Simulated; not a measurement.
Task: CsPbCl₃ (cubic perovskite, Pm-3m) is relaxed with PBEsol (plane waves, PAW). What lattice parameters of the conventional cell result?

Result: a = 5.616 Å.

Task: Is it a metal or does it have a gap at this level?

Result: A gap of 1.83 eV, direct.

Measured, for comparison: a (Å) 5.605 [high temperature; as given in Roberto L. Moreira, Anderson Dias, Journal of Physics and Chemistry of Solids (2007), arXiv:cond-mat/0703451] against 5.616. The calculation is for a static lattice.

This is a known high-temperature phase of the composition, computed here at zero pressure and temperature. Symmetry was held in the PBEsol relaxation; whether a distortion lowers the energy is not shown. Spin–orbit coupling is left out wherever it is not named.

Potentials: the later of the program's two PAW sets.
